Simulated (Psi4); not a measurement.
**CH3F (fluoromethane) at revPBE/def2-TZVPP**

Aim: the energy change on altering one bond length of CH3F (fluoromethane) at revPBE/def2-TZVPP, from 2 runs. 

Program for the calculation: Psi4 1.11.

12 further runs of the same task are left out: 9 that didn't finish, 3 set aside as unsound or not needed.

**Experimental background.**

From NIST CCCBDB, for the gas: dipole moment 1.85 D.

The results are compared with them further down.

## 1. The molecule

CH3F: 5 atoms, total charge 0, spin state singlet. SMILES: `CF`. The shape is that of a PBE0-D4/def2-TZVP optimisation.

Bond lengths: C1–F2 1.376 Å, C1–H3 1.092 Å, C1–H4 1.092 Å, C1–H5 1.092 Å. Angles: F2–C1–H3 109.1°, F2–C1–H4 109.1°, F2–C1–H5 109.1°, H3–C1–H4 109.9°, H3–C1–H5 109.9°, H4–C1–H5 109.9°.

## 2. Energy and gradient at revPBE/def2-TZVPP

The input, job.py:

```python
import psi4

psi4.set_memory('1600 MB')
psi4.set_num_threads(1)
psi4.core.set_output_file('run.log', False)

mol = psi4.geometry("""
0 1
C     -0.050700     0.032900     0.007800
F      1.094100    -0.710500    -0.168600
H     -0.918700    -0.626900    -0.058000
H     -0.104800     0.796000    -0.772000
H     -0.019800     0.508500     0.990700
units angstrom
symmetry c1
no_reorient
no_com
""")

psi4.set_options({
    'basis': 'def2-TZVPP',
    'puream': True,
    'e_convergence': 1e-09,
    'd_convergence': 1e-08,
    'scf_type': 'pk',
    'dft_radial_points': 99,
    'dft_spherical_points': 590,
})

e_tot, wfn = psi4.gradient('revpbe', return_wfn=True)
psi4.oeprop(wfn, 'LOWDIN_CHARGES', 'QUADRUPOLE', 'WIBERG_LOWDIN_INDICES')
print('gradient / Eh bohr^-1')
print(e_tot.np.round(6))
print(f'energy = {wfn.energy():.10f} Eh')
```

Launch:

```bash
$ python job.py
```

run.log:

```text
[...]
  Running in c1 symmetry.
[...]
  Nuclear repulsion =   37.451250055602642
[...]
  Multiplicity = 1
[...]
  Nalpha       = 9
  Nbeta        = 9
[...]
    Number of basis functions: 104
[...]
   @RKS iter   1:  -139.58379063637460   -2.35524e-01   5.78033e-03 ADIIS/DIIS
[...]
   @RKS iter   9:  -139.75613243377089   -1.63425e-11   6.47476e-09 DIIS
[...]
    Orbital Energies [Eh]
    ---------------------
    Doubly Occupied:
       1A    -24.248217     2A     -9.959002     3A     -1.092091
       4A     -0.632482     5A     -0.437164     6A     -0.424953
       7A     -0.424936     8A     -0.290290     9A     -0.290282
[...]
  @RKS Final Energy:  -139.75613243377089
   => Energetics <=
    Nuclear Repulsion Energy =             37.4512500556026424
    One-Electron Energy =                -266.6046699713220391
    Two-Electron Energy =                 106.3580188827078530
    DFT Exchange-Correlation Energy =     -16.9607314007593466
    Empirical Dispersion Energy =           0.0000000000000000
    VV10 Nonlocal Energy =                  0.0000000000000000
    Total Energy =                       -139.7561324337708868
[...]
  -Total Gradient:
     Atom            X                  Y                   Z
    ------   -----------------  -----------------  -----------------
       1        0.007465318902    -0.004917837551    -0.001140999192
       2       -0.014206499199     0.009225179990     0.002192533161
       3        0.005085468142     0.002779981793     0.000205099424
       4        0.001032703927    -0.004243443811     0.003710824975
       5        0.000622254393    -0.002843390591    -0.004967404310
[...]
 Multipole Moments:
 ------------------------------------------------------------------------------------
     Multipole            Electronic (a.u.)      Nuclear  (a.u.)        Total (a.u.)
 ------------------------------------------------------------------------------------
 L = 1.  Multiply by 2.5417464519 to convert [e a0] to [Debye]
 Dipole X            :        -16.5986064           16.0615382           -0.5370681
 Dipole Y            :         10.7790762          -10.4303433            0.3487328
 Dipole Z            :          2.5581095           -2.4753523            0.0827573
 Magnitude           :                                                    0.6456822
 L = 2.  Multiply by 1.3450342976 to convert [e a0^2] to [Debye ang]
 Quadrupole XX       :        -51.7484211           41.5825538          -10.1658674
 Quadrupole XY       :         24.1220165          -23.2968652            0.8251513
[...]
```

On the terminal:

```text
gradient / Eh bohr^-1
[[ 0.007465 -0.004918 -0.001141]
 [-0.014206  0.009225  0.002193]
 [ 0.005085  0.00278   0.000205]
 [ 0.001033 -0.004243  0.003711]
 [ 0.000622 -0.002843 -0.004967]]
energy = -139.7561324338 Eh
```

It took 51 s on 1 thread of AMD EPYC, shared host; peak memory 0.64 GiB.

## 3. The distorted shape at the same level

The input, input.in:

```
memory 1600 mb

molecule geom {
  0 1
  C
  F 1 1.376346
  H 1 1.092286 2 109.08614
  H 1 1.4201 3 109.85296 2 119.52675
  H 1 1.092356 3 109.85749 2 -119.52573
  units angstrom
  symmetry c1
  no_reorient
  no_com
}

set {
  basis def2-TZVPP
  puream true
  e_convergence 1e-09
  d_convergence 1e-08
  scf_type pk
  dft_radial_points 99
  dft_spherical_points 590
}

result, w = gradient("revpbe", return_wfn=True)
oeprop(w, "QUADRUPOLE", "MULLIKEN_CHARGES", "MAYER_INDICES")
```

Launch:

```bash
$ psi4 -i input.in -o input.out -n 1
```

input.out:

```text
[...]
  Running in c1 symmetry.
[...]
  Nuclear repulsion =   36.431436375276498
[...]
  Multiplicity = 1
[...]
  Nalpha       = 9
  Nbeta        = 9
[...]
    Number of basis functions: 104
[...]
   @RKS iter   1:  -139.55533828772994   -2.73853e-01   5.56239e-03 ADIIS/DIIS
[...]
   @RKS iter  10:  -139.72347088346203   -3.50155e-11   8.13583e-09 DIIS
[...]
    Orbital Energies [Eh]
    ---------------------
    Doubly Occupied:
       1A    -24.259549     2A     -9.988652     3A     -1.100829
       4A     -0.621217     5A     -0.443399     6A     -0.430979
       7A     -0.402247     8A     -0.297157     9A     -0.279903
[...]
  @RKS Final Energy:  -139.72347088346203
   => Energetics <=
    Nuclear Repulsion Energy =             36.4314363752764976
    One-Electron Energy =                -264.5164016250818122
    Two-Electron Energy =                 105.2266632584235424
    DFT Exchange-Correlation Energy =     -16.8651688920802556
    Empirical Dispersion Energy =           0.0000000000000000
    VV10 Nonlocal Energy =                  0.0000000000000000
    Total Energy =                       -139.7234708834620278
[...]
  -Total Gradient:
     Atom            X                  Y                   Z
    ------   -----------------  -----------------  -----------------
       1        0.058811707413     0.034001372268     0.023063078914
       2        0.001892105203     0.001090041886    -0.005388170383
       3        0.005849698991    -0.003026205062     0.003399887264
       4       -0.066893191227    -0.038622089272    -0.024461869554
       5        0.000339493819     0.006556774295     0.003387253800
[...]
 Multipole Moments:
 ------------------------------------------------------------------------------------
     Multipole            Electronic (a.u.)      Nuclear  (a.u.)        Total (a.u.)
 ------------------------------------------------------------------------------------
 L = 1.  Multiply by 2.5417464519 to convert [e a0] to [Debye]
 Dipole X            :          0.3503087           -0.2366206            0.1136882
 Dipole Y            :          0.2023654           -0.1367164            0.0656490
 Dipole Z            :          3.2080832           -3.7746330           -0.5665497
 Magnitude           :                                                    0.5815612
 L = 2.  Multiply by 1.3450342976 to convert [e a0^2] to [Debye ang]
 Quadrupole XX       :        -16.7569865            7.6665229           -9.0904636
 Quadrupole XY       :         -1.1459838            1.1305083           -0.0154755
[...]
  Mulliken Charges: (a.u.)
   Center  Symbol    Alpha    Beta     Spin     Total
       1     C     3.00424  3.00424  0.00000 -0.00848
       2     F     4.60005  4.60005  0.00000 -0.20009
       3     H     0.45404  0.45404  0.00000  0.09192
       4     H     0.48762  0.48762  0.00000  0.02475
       5     H     0.45405  0.45405  0.00000  0.09191
   Total alpha =  9.00000, Total beta =  9.00000, Total charge = -0.00000
  Mayer Bond Indices:
[...]
```

Wall time 47 s (1 thread of AMD EPYC, shared host); peak memory 0.64 GiB.

## 4. Results

Level: revPBE/def2-TZVPP.

```
                                                         quantity          value
                                        first shape: total energy  -139.75613 Eh
                                       first shape: dipole moment         1.64 D
                                         first shape: HOMO energy       -7.90 eV
                                         first shape: LUMO energy        0.88 eV
                                       first shape: HOMO–LUMO gap        8.78 eV
                            first shape: largest force on an atom     0.878 eV/Å
                                    distorted shape: total energy  -139.72347 Eh
                                   distorted shape: dipole moment         1.48 D
                                     distorted shape: HOMO energy       -7.62 eV
                                     distorted shape: LUMO energy       -0.16 eV
                                   distorted shape: HOMO–LUMO gap        7.46 eV
                        distorted shape: largest force on an atom     4.166 eV/Å
energy change with the C1–H4 bond stretched from 1.092 to 1.420 Å       0.889 eV
```

In words: With the C1–H4 bond stretched from 1.092 to 1.420 Å the energy rises by 0.89 eV (20.5 kcal/mol). The first shape isn't relaxed at this level, so the change isn't measured from a minimum. The largest force (first shape) is 0.88 eV/Å: the shape isn't a stationary point for this species at this level. Experiment gives 1.85 D for the dipole moment (NIST CCCBDB), so the computed value is 0.21 D (11 %) too low. Mulliken charges (distorted shape) run from -0.20 on F2 to +0.09 on H3; they depend strongly on the basis.
